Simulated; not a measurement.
# AlSiH (singlet): one geometry, many settings at angle Al2–Si1–H3 = 78.2°

What do other methods and options give for AlSiH (singlet) at this geometry, and how long do they take?

Program: an electronic-structure code, Gaussian basis. Level of theory: the settings change from run to run. These are calculated values, not measurements.

17 further runs of the same task are left out: 2 for a known fault of the program, 9 that didn't finish, 6 set aside as unsound or not needed.

## Step 1: The geometry

The geometry derives from a PBE0/def2-TZVP stationary point (not a proven minimum). One angle is set to the value named; bond lengths are kept.

3 atoms, charge 0, spin multiplicity 1.

Atoms are counted from 1 here; the program's logs count them from 0.

Bond lengths: Si1–Al2 2.647 Å, Si1–H3 1.545 Å. Angles: Al2–Si1–H3 78.2°.

## Step 2: MRCISD+Q(2,7)/6-31G

The input, in.yaml:

```yaml
crystal:
  periodic: [false, false, false]
  atoms:
    - {symbol: Si, position_ang: [0.000000, -0.066010, 1.277710]}
    - {symbol: Al, position_ang: [0.000000, 0.014357, -1.367591]}
    - {symbol: H, position_ang: [0.000000, 1.455013, 1.006598]}
basis:
  gaussian: {orbitals: 6-31G}
correlation: {method: fic_mrcisd_q, electrons: valence, active_space: {window: {electrons: 2, orbitals: 7}}}
```

Launch:

```console
dft run in.yaml --threads 1 --pin off --events-out ev --progress --plain --max-ram 2393MiB
```

Log, cut to the lines that bear on the results:

```text
Functional definition: HF
  name "HF"
  cite "Fock, Z. Phys. 61, 126 (1930) doi:10.1007/BF01340294"
  parent pbe
[...]
310 factors; integrals over basis functions are off by at most 2.1e-4 eV
[...]
mean field -14456.40210647 eV, -531.2629785116 hartree, gradient 1.7e-6 eV, S^2 0.000000; 10 other end points of the search recorded, 0 dependent functions left out; unrestricted orbitals would lower it
reference -14456.40210647 eV, -531.2629785116 hartree; 14, 14 occupied and 14, 14 virtual orbitals, 310 factors
state -14457.14483056 eV, -531.2902731184 hartree
contracted CI cycle   1: correlation 0.00000000 eV, 0.0000000000 hartree, residual 7.38e0 eV
contracted CI cycle   2: correlation -1.64234544 eV, -0.0603550817 hartree, residual 1.47e0 eV
contracted CI cycle   3: correlation -1.74125344 eV, -0.0639898835 hartree, residual 5.37e-1 eV
contracted CI cycle   4: correlation -1.75304521 eV, -0.0644232234 hartree, residual 1.86e-1 eV
contracted CI cycle   5: correlation -1.75503765 eV, -0.0644964441 hartree, residual 1.00e-1 eV
contracted CI cycle   6: correlation -1.75586633 eV, -0.0645268976 hartree, residual 8.42e-2 eV
contracted CI cycle   7: correlation -1.75651172 eV, -0.0645506149 hartree, residual 6.33e-2 eV
contracted CI cycle   8: correlation -1.75674041 eV, -0.0645590193 hartree, residual 2.88e-2 eV
contracted CI cycle   9: correlation -1.75677345 eV, -0.0645602337 hartree, residual 9.94e-3 eV
[...]
state -14457.14483056 eV, -531.2902731184 hartree; corrected -14459.04254741 eV, -531.3600129263 hartree
state -14456.79584435 eV, -531.2774481117 hartree
contracted CI cycle   1: correlation 0.00000000 eV, 0.0000000000 hartree, residual 7.71e0 eV
contracted CI cycle   2: correlation -1.90415789 eV, -0.0699765117 hartree, residual 1.94e0 eV
contracted CI cycle   3: correlation -2.06246894 eV, -0.0757943354 hartree, residual 7.81e-1 eV
contracted CI cycle   4: correlation -2.08368267 eV, -0.0765739256 hartree, residual 3.04e-1 eV
contracted CI cycle   5: correlation -2.08698813 eV, -0.0766953991 hartree, residual 1.20e-1 eV
contracted CI cycle   6: correlation -2.08754941 eV, -0.0767160258 hartree, residual 5.55e-2 eV
contracted CI cycle   7: correlation -2.08769050 eV, -0.0767212106 hartree, residual 2.60e-2 eV
contracted CI cycle   8: correlation -2.08771818 eV, -0.0767222280 hartree, residual 1.06e-2 eV
contracted CI cycle   9: correlation -2.08772301 eV, -0.0767224055 hartree, residual 4.42e-3 eV
contracted CI cycle  10: correlation -2.08772383 eV, -0.0767224357 hartree, residual 2.00e-3 eV
contracted CI cycle  11: correlation -2.08772402 eV, -0.0767224426 hartree, residual 1.06e-3 eV
state -14456.79584435 eV, -531.2774481117 hartree; corrected -14459.08852701 eV, -531.3617026455 hartree
state -14456.79584435 eV, -531.2774481117 hartree; corrected -14459.08852701 eV, -531.3617026455 hartree
the orbitals are reached from a further start. From the first start the search ends at -14457.14480697 eV, -531.2902722513 hartree
WARN: the results are in doubt because another end's mean lies 0.349 eV lower, and its corrected mean 0.046 eV higher
Total energy: -14459.08852701 eV, -531.3617026455 hartree
In doubt: another end's mean lies 0.349 eV lower, and its corrected mean 0.046 eV higher
```

It took 6.5 s on 1 thread of Intel Xeon Platinum 8375C at 2.90GHz, shared host.

From the report: 29 determinants; active occupations 1.84, 0.12, 0.04, 0.00, 0.00, 0.00, 0.00. Mind the lines of doubt at the end of the log.

## Step 3: CCSDT(Q)/B on RHF/STO-3G

in.yaml, as its differences from that of step 2:

```diff
@@ -7,3 +7,5 @@
 basis:
-  gaussian: {orbitals: 6-31G}
-correlation: {method: fic_mrcisd_q, electrons: valence, active_space: {window: {electrons: 2, orbitals: 7}}}
+  gaussian: {orbitals: STO-3G}
+magnetization: {spin_polarized: false}
+correlation: {method: ccsdt_q_b, electrons: valence}
+output: {forces: true}
```

The command is unchanged.

Log, cut to the lines that bear on the results:

```text
Functional definition: HF
  name "HF"
  cite "Fock, Z. Phys. 61, 126 (1930) doi:10.1007/BF01340294"
  parent pbe
[...]
304 factors; integrals over basis functions are off by at most 2.7e-8 eV
[...]
mean field -14286.00744729 eV, -525.0010902843 hartree, gradient 7.4e-6 eV, S^2 0.000000; 2 other end points of the search recorded, 0 dependent functions left out; unrestricted orbitals would lower it
determinant -14286.00744729 eV, -525.0010902843 hartree, with singles and doubles -14288.27383546 eV, -525.0843785134 hartree
determinant -14282.97296001 eV, -524.8895749334 hartree, with singles and doubles -14286.20092939 eV, -525.0082006202 hartree
10 core orbitals not correlated: weight in the atoms' cores, before any rotation towards them, 1.000 or more for the frozen orbitals, at most 0.000 for the correlated occupied ones
reference -14286.00744729 eV, -525.0010902843 hartree; 4, 4 occupied and 5, 5 virtual orbitals, 304 factors
second order -1.42789158 eV of doubles, -0.00000000 eV of singles
cycle   1  -1.91294972 eV  change   -4.9e-1 eV  update   8.0e-2
[...]
cycle  20  -2.28338933 eV  change   -6.9e-7 eV  update   7.0e-7
perturbative correction -0.00309132 eV, -0.0001136040 hartree
[...]
Total energy: -14288.29392794 eV, -525.0851168985 hartree
Atom 0 at     0.000000    -0.066010     1.277710 Å, force    -0.000000     0.815080    -2.272830 eV/Å
Atom 1 at     0.000000     0.014357    -1.367591 Å, force    -0.000000    -0.259054     1.819314 eV/Å
Atom 2 at     0.000000     1.455013     1.006598 Å, force     0.000000    -0.556026     0.453516 eV/Å
Dipole moment:     0.000000    -0.106486    -0.536746 e Å
```

Run time: 1.9 s. Hardware: 1 thread of Intel Xeon Platinum 8375C at 2.90GHz, shared host.

From the report: correlation -2.2865 eV; T1 0.012; largest double amplitude 0.14.

## Step 4: CCSDT on UHF/STO-3G

in.yaml, as its differences from that of step 3:

```diff
@@ -8,4 +8,3 @@
   gaussian: {orbitals: STO-3G}
-magnetization: {spin_polarized: false}
-correlation: {method: ccsdt_q_b, electrons: valence}
-output: {forces: true}
+magnetization: {spin_polarized: true, initial_magnetization: 0}
+correlation: {method: ccsdt, electrons: valence}
```

Same command.

Log, cut to the lines that bear on the results:

```text
Functional definition: HF
  name "HF"
  cite "Fock, Z. Phys. 61, 126 (1930) doi:10.1007/BF01340294"
  parent pbe
[...]
304 factors; integrals over basis functions are off by at most 2.7e-8 eV
[...]
mean field -14286.24824438 eV, -525.0099394140 hartree, gradient 9.0e-6 eV, S^2 0.697527; 19 other end points of the search recorded, 0 dependent functions left out
determinant -14286.24824438 eV, -525.0099394140 hartree, with singles and doubles -14288.28626413 eV, -525.0848352587 hartree
determinant -14286.11625484 eV, -525.0050888880 hartree, with singles and doubles -14287.99829069 eV, -525.0742524298 hartree
determinant -14284.30135037 eV, -524.9383923788 hartree, with singles and doubles -14286.12300234 eV, -525.0053368540 hartree
determinant -14283.96127531 eV, -524.9258948511 hartree, with singles and doubles -14285.57750651 eV, -524.9852902522 hartree
[...]
determinant -14286.24824438 eV, -525.0099394140 hartree, with singles and doubles -14288.28694807 eV, -525.0848603929 hartree
determinant -14286.11625484 eV, -525.0050888880 hartree, with singles and doubles -14288.09830739 eV, -525.0779279757 hartree
determinant -14286.00744729 eV, -525.0010902843 hartree, with singles and doubles -14288.27387695 eV, -525.0843800379 hartree
determinant -14286.00744729 eV, -525.0010902843 hartree, with singles and doubles -14288.27417222 eV, -525.0843908889 hartree
10 core orbitals not correlated: weight in the atoms' cores, before any rotation towards them, 1.000 or more for the frozen orbitals, at most 0.000 for the correlated occupied ones
reference -14286.24824438 eV, -525.0099394140 hartree; 4, 4 occupied and 5, 5 virtual orbitals, 304 factors
second order -1.23981941 eV of doubles, -0.00000000 eV of singles
cycle   1  -1.66847667 eV  change   -4.3e-1 eV  update   7.9e-2
[...]
cycle  44  -2.04068190 eV  change   -7.0e-7 eV  update   7.5e-7
Total energy: -14288.28892627 eV, -525.0849330905 hartree
```

Wall time 2.6 s (1 thread of Intel Xeon Platinum 8375C at 2.90GHz, shared host).

From the report: ⟨S²⟩ of the determinant 0.698 (pure singlet: 0.00); correlation -2.0407 eV; T1 0.175; largest double amplitude 0.17. The determinant is far from a pure spin state, so its energy mixes those of several spin states (harmless only where they are near-degenerate, as at dissociation).

## Step 5: HF/6-31++G**

in.yaml, as its differences from that of step 4:

```diff
@@ -7,4 +7,5 @@
 basis:
-  gaussian: {orbitals: STO-3G}
+  gaussian: {orbitals: "6-31++G**"}
 magnetization: {spin_polarized: true, initial_magnetization: 0}
-correlation: {method: ccsdt, electrons: valence}
+hamiltonian: {xc: hf}
+output: {orbitals: {seedname: orbitals}}
```

Same command.

Log, cut to the lines that bear on the results:

```text
Functional definition: HF
  name "HF"
  cite "Fock, Z. Phys. 61, 126 (1930) doi:10.1007/BF01340294"
  parent pbe
[...]
429 factors; integrals over basis functions are off by at most 6.7e-4 eV
[...]
mean field -14457.89291972 eV, -531.3177648880 hartree, gradient 6.8e-6 eV, S^2 1.104991; 11 other end points of the search recorded, 0 dependent functions left out
reference -14457.89291972 eV, -531.3177648880 hartree; 14, 14 occupied and 38, 38 virtual orbitals, 429 factors
Total energy: -14457.89291972 eV, -531.3177648880 hartree
```

Run time: 2.6 s. Hardware: 1 thread of Intel Xeon Platinum 8375C at 2.90GHz, shared host.

From the report: ⟨S²⟩ of the determinant 1.105 (pure singlet: 0.00). The determinant is far from a pure spin state, so its energy mixes those of several spin states (harmless only where they are near-degenerate, as at dissociation).

## Step 6: CISD/6-31G*

The input, in.yaml:

```yaml
crystal:
  periodic: [false, false, false]
  atoms:
    - {symbol: Si, position_ang: [0.000000, -0.066010, 1.277710]}
    - {symbol: Al, position_ang: [0.000000, 0.014357, -1.367591]}
    - {symbol: H, position_ang: [0.000000, 1.455013, 1.006598]}
basis:
  gaussian: {orbitals: "6-31G*"}
correlation: {active_space: {ras: {orbitals: [4, 0, 26], electrons: 8, max_holes: 2, max_particles: 2}, fixed_orbitals: true}}
scf: {lower_state_search: off}
output: {forces: true}
```

Launched as before.

Log, cut to the lines that bear on the results:

```text
Functional definition: HF
  name "HF"
  cite "Fock, Z. Phys. 61, 126 (1930) doi:10.1007/BF01340294"
  parent pbe
[...]
362 factors; integrals over basis functions are off by at most 1.0e-3 eV
[...]
mean field -14457.18852137 eV, -531.2918787260 hartree, gradient 2.6e-6 eV, S^2 0.000000; 1 other end points of the search recorded, 0 dependent functions left out
reference -14457.18852137 eV, -531.2918787260 hartree; 14, 14 occupied and 26, 26 virtual orbitals, 362 factors
state -14460.77068483 eV, -531.4235208052 hartree
[...]
Total energy: -14460.77068483 eV, -531.4235208052 hartree
Atom 0 at     0.000000    -0.066010     1.277710 Å, force    -0.000000     0.016129    -0.188420 eV/Å
Atom 1 at     0.000000     0.014357    -1.367591 Å, force     0.000000    -0.051393     0.111200 eV/Å
Atom 2 at     0.000000     1.455013     1.006598 Å, force     0.000000     0.035265     0.077220 eV/Å
Dipole moment:    -0.000000    -0.026786    -0.176000 e Å
Checks for a lower state left out: starts, cluster_reference, orbital_swaps, neighbouring_geometries, increment
```

Wall time 1 s (1 thread of Intel Xeon Platinum 8375C at 2.90GHz, shared host).

From the report: 8,525 determinants.

## Step 7: CCSD(T) on RHF/def2-TZVP

The input, in.yaml:

```yaml
crystal:
  periodic: [false, false, false]
  atoms:
    - {symbol: Si, position_ang: [0.000000, -0.066010, 1.277710]}
    - {symbol: Al, position_ang: [0.000000, 0.014357, -1.367591]}
    - {symbol: H, position_ang: [0.000000, 1.455013, 1.006598]}
basis:
  gaussian: {orbitals: def2-TZVP, point_charges: [{charge: 0.50, position_ang: [4.099, -0.169, -0.955]}]}
magnetization: {spin_polarized: false}
correlation: {method: ccsd_t, electrons: valence}
accuracy: high
```

Same command.

Log, cut to the lines that bear on the results:

```text
Functional definition: HF
  name "HF"
  cite "Fock, Z. Phys. 61, 126 (1930) doi:10.1007/BF01340294"
  parent pbe
[...]
1226 factors; integrals over basis functions are off by at most 3.8e-9 eV
[...]
mean field -14458.22227496 eV, -531.3298684698 hartree, gradient 3.6e-8 eV, S^2 0.000000; 9 other end points of the search recorded, 0 dependent functions left out; unrestricted orbitals would lower it
determinant -14458.22227496 eV, -531.3298684698 hartree, with singles and doubles -14463.35814241 eV, -531.5186081173 hartree
determinant -14457.41769678 eV, -531.3003007672 hartree, with singles and doubles -14462.98808506 eV, -531.5050087606 hartree
determinant -14458.22227496 eV, -531.3298684698 hartree, with singles and doubles -14463.25275124 eV, -531.5147350633 hartree
determinant -14457.41769678 eV, -531.3003007672 hartree, with singles and doubles -14462.88446152 eV, -531.5012006656 hartree
10 core orbitals not correlated: weight in the atoms' cores, before any rotation towards them, 1.000 or more for the frozen orbitals, at most 0.000 for the correlated occupied ones
reference -14458.22227496 eV, -531.3298684698 hartree; 4, 4 occupied and 66, 66 virtual orbitals, 1226 factors
second order -3.97422709 eV of doubles, -0.00000000 eV of singles
cycle   1  -5.03047896 eV  change   -2.7e-6 eV  update   4.0e-6
[...]
cycle  36  -5.03048557 eV  change   2.6e-10 eV  update  2.6e-10
perturbative correction -0.24893027 eV, -0.0091480186 hartree
Total energy: -14463.50169080 eV, -531.5238834234 hartree
```

Run time: 13 s. Hardware: 1 thread of Intel Xeon Platinum 8375C at 2.90GHz, shared host; peak memory 0.34 GiB.

From the report: correlation -5.2794 eV; T1 0.125; largest double amplitude 0.15.

## Step 8: CCSDT(Q)/B on UHF/6-31G

The input, in.yaml:

```yaml
crystal:
  periodic: [false, false, false]
  atoms:
    - {symbol: Si, position_ang: [0.000000, -0.066010, 1.277710]}
    - {symbol: Al, position_ang: [0.000000, 0.014357, -1.367591]}
    - {symbol: H, position_ang: [0.000000, 1.455013, 1.006598]}
basis:
  gaussian: {orbitals: 6-31G}
magnetization: {spin_polarized: true, initial_magnetization: 0}
correlation: {method: ccsdt_q_b, electrons: valence}
scf: {omitted_lower_state_checks: [cluster_reference]}
```

Same command.

Log, cut to the lines that bear on the results:

```text
Functional definition: HF
  name "HF"
  cite "Fock, Z. Phys. 61, 126 (1930) doi:10.1007/BF01340294"
  parent pbe
[...]
564 factors; integrals over basis functions are off by at most 1.9e-7 eV
[...]
mean field -14456.98008414 eV, -531.2842187989 hartree, gradient 3.1e-6 eV, S^2 1.084441; 20 other end points of the search recorded, 0 dependent functions left out
10 core orbitals not correlated: weight in the atoms' cores, before any rotation towards them, 1.000 or more for the frozen orbitals, at most 0.000 for the correlated occupied ones
reference -14456.98008414 eV, -531.2842187989 hartree; 4, 4 occupied and 14, 14 virtual orbitals, 564 factors
second order -1.53338918 eV of doubles, -0.00000000 eV of singles
cycle   1  -1.97215250 eV  change   -4.4e-1 eV  update   8.8e-2
[...]
cycle  37  -2.66630423 eV  change   -1.7e-7 eV  update   1.2e-7
perturbative correction -0.06353222 eV, -0.0023347661 hartree
WARN: the results are in doubt because among natural orbitals full CI differs from the method by +0.606 eV
Total energy: -14459.70992059 eV, -531.3845384382 hartree
In doubt: among natural orbitals full CI differs from the method by +0.606 eV
Checks for a lower state left out: cluster_reference
```

Run time: 3.8 s. Hardware: 1 thread of Intel Xeon Platinum 8375C at 2.90GHz, shared host.

From the report: ⟨S²⟩ of the determinant 1.084 (pure singlet: 0.00); correlation -2.7298 eV; T1 0.089; largest double amplitude 0.68. The determinant is far from a pure spin state, so its energy mixes those of several spin states (harmless only where they are near-degenerate, as at dissociation). Mind the lines of doubt at the end of the log.

## Step 9: CISD/6-31G

The input, in.yaml:

```yaml
crystal:
  periodic: [false, false, false]
  atoms:
    - {symbol: Si, position_ang: [0.000000, -0.066010, 1.277710]}
    - {symbol: Al, position_ang: [0.000000, 0.014357, -1.367591]}
    - {symbol: H, position_ang: [0.000000, 1.455013, 1.006598]}
basis:
  gaussian: {orbitals: 6-31G, point_charges: [{charge: -0.50, position_ang: [2.809, -0.392, -0.884]}]}
correlation: {active_space: {ras: {orbitals: [14, 0, 14], electrons: 28, max_holes: 2, max_particles: 2}, fixed_orbitals: true}}
```

Launched as before.

Log:

```text
Functional definition: HF
  name "HF"
  cite "Fock, Z. Phys. 61, 126 (1930) doi:10.1007/BF01340294"
  parent pbe
  exchange = exact_x
  correlation = 0
310 factors; integrals over basis functions are off by at most 2.1e-4 eV
mean field evaluation 1: about -14454.0884 eV, gradient 1.2e1 eV
mean field evaluation 2: about -14454.0896 eV, gradient 1.2e1 eV
mean field evaluation 4: about -14455.4645 eV, gradient 1.1e0 eV
mean field evaluation 8: about -14455.4682 eV, gradient 1.4e-1 eV
mean field evaluation 16: about -14457.0379 eV, gradient 1.6e-6 eV
mean field evaluation 32: about -14455.0845 eV, gradient 6.7e0 eV
mean field -14457.03789720 eV, -531.2863433900 hartree, gradient 4.9e-6 eV, S^2 0.000000; 5 other end points of the search recorded, 0 dependent functions left out
reference -14457.03789720 eV, -531.2863433900 hartree; 14, 14 occupied and 14, 14 virtual orbitals, 310 factors
state -14459.53047766 eV, -531.3779440321 hartree
Total energy: -14459.53047766 eV, -531.3779440321 hartree
```

Run time: 3.2 s. Hardware: 1 thread of Intel Xeon Platinum 8375C at 2.90GHz, shared host.

From the report: 55,371 determinants.

## Step 10: CCSD(T) on RHF/cc-pVTZ-DK

The input, in.yaml:

```yaml
crystal:
  periodic: [false, false, false]
  atoms:
    - {symbol: Si, position_ang: [0.000000, -0.066010, 1.277710]}
    - {symbol: Al, position_ang: [0.000000, 0.014357, -1.367591]}
    - {symbol: H, position_ang: [0.000000, 1.455013, 1.006598]}
basis:
  gaussian: {orbitals: cc-pVTZ-DK}
magnetization: {spin_polarized: false}
correlation: {method: ccsd_t, electrons: valence}
accuracy: high
output: {forces: true}
```

The command is unchanged.

Log, cut to the lines that bear on the results:

```text
Functional definition: HF
  name "HF"
  cite "Fock, Z. Phys. 61, 126 (1930) doi:10.1007/BF01340294"
  parent pbe
[...]
1283 factors; integrals over basis functions are off by at most 3.5e-9 eV
[...]
mean field -14486.82668820 eV, -532.3810612677 hartree, gradient 1.6e-8 eV, S^2 0.000000; 8 other end points of the search recorded, 0 dependent functions left out; unrestricted orbitals would lower it
determinant -14486.82668820 eV, -532.3810612677 hartree, with singles and doubles -14492.07899237 eV, -532.5740798858 hartree
determinant -14485.71620769 eV, -532.3402518614 hartree, with singles and doubles -14491.42233157 eV, -532.5499480463 hartree
10 core orbitals not correlated: weight in the atoms' cores, before any rotation towards them, 1.000 or more for the frozen orbitals, at most 0.000 for the correlated occupied ones
reference -14486.82668820 eV, -532.3810612677 hartree; 4, 4 occupied and 68, 68 virtual orbitals, 1283 factors
second order -4.10769225 eV of doubles, -0.00000000 eV of singles
cycle   1  -5.11586012 eV  change   -1.9e-1 eV  update   2.5e-2
[...]
cycle  31  -5.13251783 eV  change   8.6e-11 eV  update  5.9e-10
perturbative correction -0.21573231 eV, -0.0079280161 hartree
[...]
Total energy: -14492.17493835 eV, -532.5776058353 hartree
Relativity: scalar
Atom 0 at     0.000000    -0.066010     1.277710 Å, force     0.000000     0.012984    -0.052362 eV/Å
Atom 1 at     0.000000     0.014357    -1.367591 Å, force     0.000000    -0.013910     0.029917 eV/Å
Atom 2 at     0.000000     1.455013     1.006598 Å, force    -0.000000     0.000926     0.022446 eV/Å
Dipole moment:     0.000000    -0.046709    -0.157955 e Å
```

Wall time 16 s (1 thread of Intel Xeon Platinum 8375C at 2.90GHz, shared host); peak memory 0.45 GiB.

From the report: correlation -5.3483 eV; T1 0.018; largest double amplitude 0.10.

## Step 11: The runs in one table

 † marks a result that the program doubts.

| level | correlated | functions | energy (eV) | time |
| --- | --- | --- | --- | --- |
| MRCISD+Q(2,7)/6-31G † | valence | 28 | -14459.0885 | 6.5 s |
| CCSDT(Q)/B on RHF/STO-3G | valence | 19 | -14288.2939 | 1.9 s |
| CCSDT on UHF/STO-3G | valence | 19 | -14288.2889 | 2.6 s |
| HF/6-31++G** |  | 52 | -14457.8929 | 2.6 s |
| CISD/6-31G* | outside noble gas | 40 | -14460.7707 | 1 s |
| CCSD(T) on RHF/def2-TZVP (beside a point charge) | valence | 80 | -14463.5017 | 13 s |
| CCSDT(Q)/B on UHF/6-31G † | valence | 28 | -14459.7099 | 3.8 s |
| CISD/6-31G (beside a point charge) | all | 28 | -14459.5305 | 3.2 s |
| CCSD(T) on RHF/cc-pVTZ-DK | valence | 82 | -14492.1749 | 16 s |

## Step 12: Summary of results

| quantity | value |
| --- | --- |
| runs | 9 |
| quickest | CISD/6-31G*, 1 s |
| slowest | CCSD(T) on RHF/cc-pVTZ-DK, 16 s |

**Reading.** Total energies in different bases, with other cores or another treatment of relativity can't be set against each other. CCSD(T) on RHF/cc-pVTZ-DK took 16 times as long as CISD/6-31G*; the jobs differ in more than the method.
